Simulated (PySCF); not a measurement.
# SF4: NMR shifts, electronic excitations and core binding energies at several levels of theory

How much do the NMR shifts, electronic excitations and core binding energies of SF4 (`F[S@TB18](F)(F)F`) depend on the level of theory, and what does each level cost?

Computed with PySCF 2.14.0, with density-fitted response routines of our own, on a single molecule in the gas phase. Atoms count from 0, in the outputs and in this text.

**Measured values to compare with.**

From NIST CCCBDB Release 22 (SRD 101), experimental dipoles, for the gas: dipole moment 0.632 D.

Cunha, Hait, Kang, Mao, Head-Gordon, J. Phys. Chem. Lett. 2022, 13, 3438 (arXiv:2111.08405) reports, for the gas: S1s binding energy of S1 2486.9 eV.

The results are compared with them further down.

## (1) Starting geometry

5 atoms, charge 0, multiplicity 1; geometry from: GFN2-xTB. The atoms were then displaced at random by about 0.01 Å, so the start is not that level's minimum.

Bonds of the start (Å): F0–S1 1.64, S1–F2 1.62, S1–F3 1.73, S1–F4 1.69.

## (2) Optimising the geometry at PBE0-D3(BJ)/def2-TZVP

The job: settings as JSON, then the geometry in Å.

```
{"job": {"xc": "PBE0", "basis": "def2-TZVP", "d3": "d3bj", "grid": 2, "shake": 0.01, "kind": "geom"}, "charge": 0, "multiplicity": 1}
F      0.514650    -1.098650     0.707300
S      0.041760    -0.024650    -0.440450
F     -0.636100     1.128380     0.472810
F      1.575730     0.753550    -0.264430
F     -1.462460    -0.792610    -0.513110
```

The run is started by

```console
$ OMP_NUM_THREADS=2 python probes_run.py task.json out
```

The driver reads the jobs from task.json and runs them one after another.

Log:

```text
step   0  E = -797.18790521  max force = 0.045357
step   1  E = -797.19731366  max force = 0.026200
step   2  E = -797.19268327  max force = 0.032015
step   3  E = -797.19907912  max force = 0.019393
step   4  E = -797.19883305  max force = 0.013384
step   5  E = -797.20011644  max force = 0.009535
step   6  E = -797.19940084  max force = 0.016993
step   7  E = -797.20040359  max force = 0.003952
step   8  E = -797.20044951  max force = 0.000255
step   9  E = -797.20044992  max force = 0.000096
optimisation converged
```

Run time: 5.3 min. Hardware: 2 threads of Intel Xeon at 2.50GHz, shared host; peak memory 0.64 GiB.

Along the way: (the energy doesn't fall at every step)

```csv
step,energy from step 0 (eV),largest force component (eV/Å)
0,0.0000,2.3324
1,-0.2560,1.3473
2,-0.1300,1.6463
3,-0.3041,0.9972
4,-0.2974,0.6882
5,-0.3323,0.4903
6,-0.3128,0.8738
7,-0.3401,0.2032
8,-0.3413,0.0131
9,-0.3414,0.0049
```

Distances of close pairs at the start and the end, largest changes first:

```csv
bond,before (Å),after (Å),change (Å)
F0–S1,1.641,1.553,-0.088
S1–F3,1.729,1.649,-0.080
S1–F2,1.620,1.553,-0.066
S1–F4,1.690,1.649,-0.041
```

The end geometry stands in the next job.

```
                         at the end point                value
  point group (found at 0.08 Å tolerance)                  C2v
rotational constants (GHz, main isotopes)  6.635, 4.067, 3.205
                        dipole moment (D)                 0.61
```

## (3) NMR shieldings: PBE0/pcSseg-2

The job: settings as JSON, then the geometry in Å.

```
{"job": {"kind": "nmr", "xc": "PBE0", "basis": "pcSseg-2"}, "charge": 0, "multiplicity": 1}
F      0.430323    -1.064163     0.659492
S      0.060923    -0.031683    -0.440560
F     -0.551996     1.113204     0.411608
F      1.535454     0.662191    -0.188909
F     -1.440076    -0.713534    -0.481603
```

With the program's defaults for keys left out, this is: GIAO PBE0/pcSseg-2 NMR shielding, non-relativistic, gas phase.

Log:

```text
coarse grid: 5968 points
cycle   1  E = -797.0117147209  dE =  1.029e+00  |g| = 1.085e+00  |ddm| = 2.097e+00
cycle   2  E = -796.6509365127  dE =  3.608e-01  |g| = 1.900e+00  |ddm| = 1.444e+00
cycle   3  E = -797.1959508668  dE = -5.450e-01  |g| = 1.241e-01  |ddm| = 8.924e-01
cycle   4  E = -797.1972326792  dE = -1.282e-03  |g| = 8.494e-02  |ddm| = 8.559e-02
cycle   5  E = -797.1982405508  dE = -1.008e-03  |g| = 1.232e-02  |ddm| = 3.842e-02
cycle   6  E = -797.1982621753  dE = -2.162e-05  |g| = 1.624e-03  |ddm| = 5.951e-03
cycle   7  E = -797.1982627446  dE = -5.693e-07  |g| = 4.611e-04  |ddm| = 2.260e-03
final grid: 58168 points
cycle   8  E = -797.1974287495  dE = -4.989e-05  |g| = 3.504e-03  |ddm| = 1.756e-02
cycle   9  E = -797.1974275082  dE =  1.241e-06  |g| = 4.283e-03  |ddm| = 4.105e-03
cycle  10  E = -797.1974302134  dE = -2.705e-06  |g| = 7.930e-04  |ddm| = 2.506e-03
cycle  11  E = -797.1974302958  dE = -8.246e-08  |g| = 1.864e-04  |ddm| = 4.086e-04
cycle  12  E = -797.1974302998  dE = -3.907e-09  |g| = 1.054e-04  |ddm| = 1.502e-04
cycle  13  E = -797.1974303013  dE = -1.594e-09  |g| = 1.033e-05  |ddm| = 4.510e-05
cycle  14  E = -797.1974303014  dE = -1.728e-11  |g| = 4.296e-06  |ddm| = 9.970e-06
converged SCF energy = -797.1974303014

GIAO shielding tensors (ppm)
atom      isotropic    diamagn.    paramagn.     s11        s22        s33       span
  0 F      136.372     467.119    -330.747      7.766    100.195    301.157    293.391
  1 S       21.403    1038.012   -1016.609   -240.184    132.378    172.016    412.200
  2 F      136.374     467.147    -330.773      7.775    100.180    301.167    293.392
  3 F       74.897     472.892    -397.995   -103.115     52.180    275.625    378.741
  4 F       74.799     472.904    -398.106   -103.324     52.044    275.676    378.999
```

Run time: 68 s. Hardware: 2 threads of Intel Xeon at 2.50GHz, shared host; peak memory 0.97 GiB.

The references, computed at this level on geometries of the same kind, shield at (ppm): ¹⁹F CFCl3 174.3, ³³S CS2 513. Their shielding less the atom's gives the shift. The references are single molecules in the gas phase, so shifts against H2O, NH3, PH3, H3PO4 or CFCl3 are not on the usual liquid scales and can be off by tens of ppm. Atoms listed in one row are averaged.

```csv
atoms,environment,σ (ppm),δ (ppm)
"F3, F4",fluorine bonded to S,74.8,99.5
"F0, F2",fluorine bonded to S,136.4,37.9
S1,sulfur bonded to 4 F,21,492
```

Charges from the same density, by scheme (e):

```
 atoms  Mulliken    IAO  Hirshfeld  ESP fit
F0, F2     -0.20  -0.41      -0.07    -0.05
    S1      1.05   1.86       0.55     0.62
F3, F4     -0.33  -0.52      -0.20    -0.27
```

Mayer bond orders: F0–S1 1.01, S1–F2 1.01, S1–F3 0.81, S1–F4 0.81.

Orbitals, density, ELF and potential are computed afterwards from the orbital file.

Frontier orbitals at PBE0/pcSseg-2, with the share of their density that lies nearest to each atom:

```csv
orbital,energy (eV),lies on
HOMO,-9.93,"S1 40 %; F3, F4 about 26 % each"
LUMO,-2.03,"S1 61 %; F0, F2 about 14 % each"
```

ELF in a plane through or near 3 of the atoms.

Values, 10 rows by 14 columns:
```
0.00 0.00 0.00 0.00 0.00 0.00 0.00 0.00 0.00 0.00 0.00 0.00 0.00 0.00
0.00 0.00 0.00 0.00 0.00 0.00 0.00 0.00 0.00 0.00 0.00 0.00 0.00 0.00
0.00 0.00 0.00 0.00 0.00 0.01 0.15 0.19 0.07 0.00 0.00 0.00 0.00 0.00
0.00 0.00 0.01 0.10 0.11 0.02 0.23 0.32 0.08 0.04 0.14 0.04 0.00 0.00
0.00 0.00 0.12 0.64 0.85 0.61 0.32 0.26 0.31 0.81 0.81 0.35 0.01 0.00
0.00 0.00 0.16 0.74 0.45 0.78 0.20 0.77 0.53 0.47 0.80 0.47 0.02 0.00
0.00 0.00 0.05 0.36 0.56 0.14 0.25 0.40 0.10 0.43 0.52 0.16 0.00 0.00
0.00 0.00 0.00 0.02 0.01 0.01 0.22 0.30 0.09 0.01 0.02 0.01 0.00 0.00
0.00 0.00 0.00 0.00 0.00 0.00 0.04 0.05 0.02 0.00 0.00 0.00 0.00 0.00
0.00 0.00 0.00 0.00 0.00 0.00 0.00 0.00 0.00 0.00 0.00 0.00 0.00 0.00
```
The map spans 8.5 Å across and 7.6 Å up, centred on the molecule. Atoms in the plane (x, y in Å): S1 (0.0, 0.0), F3 (-1.6, 0.0), F4 (1.6, 0.0).

On the surface of density 0.002 e/bohr³ the electrostatic potential runs, from the 1st to the 99th percentile, from -0.63 V near F3 to 1.97 V near S1.

## (4) TDDFT and polarisability: PBE0/aug-cc-pVTZ

The job: settings as JSON, then the geometry in Å.

```
{"job": {"kind": "uv", "xc": "PBE0", "basis": "aug-cc-pVTZ", "ip": false, "dynamic": true}, "charge": 0, "multiplicity": 1}
F      0.430323    -1.064163     0.659492
S      0.060923    -0.031683    -0.440560
F     -0.551996     1.113204     0.411608
F      1.535454     0.662191    -0.188909
F     -1.440076    -0.713534    -0.481603
```

Method: TDDFT PBE0/aug-cc-pVTZ, vertical, gas phase, core orbitals frozen in the response.

Log:

```text
coarse grid: 5968 points
cycle   1  E = -796.9845824180  dE =  1.041e+00  |g| = 1.057e+00  |ddm| = 3.287e+00
cycle   2  E = -796.6367505523  dE =  3.478e-01  |g| = 1.864e+00  |ddm| = 2.501e+00
cycle   3  E = -797.1649477280  dE = -5.282e-01  |g| = 1.239e-01  |ddm| = 1.563e+00
cycle   4  E = -797.1663354585  dE = -1.388e-03  |g| = 8.142e-02  |ddm| = 1.741e-01
cycle   5  E = -797.1672477290  dE = -9.123e-04  |g| = 1.206e-02  |ddm| = 7.939e-02
cycle   6  E = -797.1672698230  dE = -2.209e-05  |g| = 1.462e-03  |ddm| = 1.141e-02
cycle   7  E = -797.1672703253  dE = -5.023e-07  |g| = 4.073e-04  |ddm| = 2.521e-03
final grid: 58168 points
cycle   8  E = -797.1761890905  dE = -3.748e-05  |g| = 3.534e-03  |ddm| = 5.218e-02
cycle   9  E = -797.1761881720  dE =  9.185e-07  |g| = 4.070e-03  |ddm| = 6.423e-03
cycle  10  E = -797.1761906960  dE = -2.524e-06  |g| = 9.880e-04  |ddm| = 4.259e-03
cycle  11  E = -797.1761908248  dE = -1.288e-07  |g| = 1.754e-04  |ddm| = 9.495e-04
cycle  12  E = -797.1761908285  dE = -3.686e-09  |g| = 1.066e-04  |ddm| = 2.409e-04
cycle  13  E = -797.1761908301  dE = -1.598e-09  |g| = 1.405e-05  |ddm| = 1.057e-04
cycle  14  E = -797.1761908301  dE = -2.751e-11  |g| = 5.070e-06  |ddm| = 1.863e-05
converged SCF energy = -797.1761908301

Static polarisability (au): isotropic 28.426, principal 23.852 27.385 34.041

Singlet excitations
state   eV       nm        f      main configurations
  1   6.5687    188.7   0.04560   H->L 0.98
  2   8.1906    151.4   0.00000   H-2->L 0.99
  3   8.2001    151.2   0.00813   H-1->L 0.95
  4   8.3902    147.8   0.05239   H->L+1 0.93
  5   8.8264    140.5   0.00192   H-4->L 0.99
  6   8.9552    138.4   0.00001   H-3->L 0.94
  7   9.4662    131.0   0.00189   H->L+2 0.98
  8   9.6654    128.3   0.18500   H->L+3 0.90
  9  10.0563    123.3   0.01280   H-5->L 0.97
 10  10.1522    122.1   0.00000   H-6->L 0.62, H-1->L+1 0.34

Triplet excitations (Tamm-Dancoff, eV): 4.7372 7.7064 7.8429 7.9768
```

It took 79 s on 2 threads of Intel Xeon at 2.50GHz, shared host; peak memory 0.84 GiB.

Frontier orbitals and where they lie:

```csv
orbital,eV,atoms
HOMO−3,-12.52,"F4 41 %, F3 41 %, S1 8 %"
HOMO−2,-12.15,"F4 35 %, F3 35 %, F0 14 %"
HOMO−1,-11.96,"F4 35 %, F3 35 %, F0 14 %"
HOMO,-9.91,"S1 38 %, F4 26 %, F3 26 %"
LUMO,-2.04,"S1 62 %, F2 13 %, F0 13 %"
LUMO+1,0.19,"S1 50 %, F2 16 %, F0 16 %"
LUMO+2,0.71,"S1 68 %, F2 8 %, F0 8 %"
```

With each of the 10 states as a Gaussian band of 0.4 eV half-width at 1/e, the curve within the window shown has maxima at 189 nm (ε 1,800), 148 nm (ε 2,400), 129 nm (ε 7,700) L/(mol cm). Beyond the last state computed it falls off for lack of states. The curve at chosen wavelengths:

(nm, ε (L/mol/cm)): (119, 351), (123, 2677), (126, 6214), (130, 7225), (133, 4118), (137, 1048), (140, 736), (144, 1643), (147, 2317), (151, 2148), (155, 1164), (158, 545), (162, 142), (165, 47), (169, 46), (172, 127), (176, 409), (180, 920), (183, 1363), (187, 1783), (190, 1836), (194, 1557), (197, 1199), (201, 718), (204, 438), (208, 199)

Leading natural transition orbitals of singlet state 8: the hole lies on S1 37 %; F3, F4 about 27 % each; the particle on F3, F4 about 37 % each; S1 15 %.

Leading natural transition orbitals of singlet state 1: the hole lies on F3, F4 about 33 % each; S1 28 %; the particle on S1 59 %; F0, F2 about 14 % each; F3, F4 about 6 % each.

Further results of this job:

```
           property  computed  measured
  dipole moment (D)      0.62      0.63
polarisability (Å³)      4.21         –
 HOMO–LUMO gap (eV)      7.88         –
      −ε(HOMO) (eV)      9.91         –
C6 with itself (au)       443         –
```

Measured: gas; NIST CCCBDB Release 22 (SRD 101), experimental dipoles.

## (5) TDDFT and polarisability: CAM-B3LYP/aug-cc-pVTZ

The job: settings as JSON, then the geometry in Å.

```
{"job": {"kind": "uv", "xc": "CAM-B3LYP", "basis": "aug-cc-pVTZ", "ip": false, "dynamic": false}, "charge": 0, "multiplicity": 1}
F      0.430323    -1.064163     0.659492
S      0.060923    -0.031683    -0.440560
F     -0.551996     1.113204     0.411608
F      1.535454     0.662191    -0.188909
F     -1.440076    -0.713534    -0.481603
```

Method: TDDFT CAM-B3LYP/aug-cc-pVTZ, vertical, gas phase, core orbitals frozen in the response.

Log:

```text
coarse grid: 5968 points
cycle   1  E = -797.4087629734  dE =  1.054e+00  |g| = 1.132e+00  |ddm| = 3.297e+00
cycle   2  E = -797.2206612554  dE =  1.881e-01  |g| = 1.668e+00  |ddm| = 2.316e+00
cycle   3  E = -797.6193999754  dE = -3.987e-01  |g| = 9.561e-02  |ddm| = 1.322e+00
cycle   4  E = -797.6203922866  dE = -9.923e-04  |g| = 5.263e-02  |ddm| = 1.216e-01
cycle   5  E = -797.6207479809  dE = -3.557e-04  |g| = 1.404e-02  |ddm| = 5.675e-02
cycle   6  E = -797.6207768903  dE = -2.891e-05  |g| = 1.375e-03  |ddm| = 1.378e-02
cycle   7  E = -797.6207779688  dE = -1.079e-06  |g| = 4.798e-04  |ddm| = 3.894e-03
final grid: 58168 points
cycle   8  E = -797.6182773292  dE = -2.198e-05  |g| = 4.894e-03  |ddm| = 3.500e-02
cycle   9  E = -797.6182755735  dE =  1.756e-06  |g| = 6.069e-03  |ddm| = 9.508e-03
cycle  10  E = -797.6182802274  dE = -4.654e-06  |g| = 3.174e-04  |ddm| = 5.250e-03
cycle  11  E = -797.6182802422  dE = -1.484e-08  |g| = 1.251e-04  |ddm| = 3.832e-04
cycle  12  E = -797.6182802441  dE = -1.914e-09  |g| = 5.831e-05  |ddm| = 1.497e-04
cycle  13  E = -797.6182802446  dE = -4.770e-10  |g| = 6.275e-06  |ddm| = 5.507e-05
converged SCF energy = -797.6182802446

Static polarisability (au): isotropic 28.486, principal 23.895 27.473 34.091

Singlet excitations
state   eV       nm        f      main configurations
  1   6.6387    186.8   0.04818   H->L 0.98
  2   8.4157    147.3   0.00661   H-1->L 0.93
  3   8.4239    147.2   0.00000   H-2->L 0.98
  4   8.4617    146.5   0.05421   H->L+1 0.73, H->L+5 0.24
  5   9.0510    137.0   0.00137   H-4->L 0.98
  6   9.2056    134.7   0.00000   H-3->L 0.93
  7   9.5756    129.5   0.00118   H->L+2 0.93
  8   9.7778    126.8   0.19905   H->L+3 0.82
  9  10.2761    120.7   0.01219   H-5->L 0.95
 10  10.3317    120.0   0.00000   H-1->L+1 0.42, H-6->L 0.33, H-1->L+5 0.19

Triplet excitations (Tamm-Dancoff, eV): 4.8449 7.9300 7.9322 8.2091
```

It took 84 s on 2 threads of Intel Xeon at 2.50GHz, shared host; peak memory 0.88 GiB.

Key values: HOMO -11.44 eV, LUMO -0.94 eV; lowest singlet 6.64 eV.

(Part 1 of 2 ends here.)
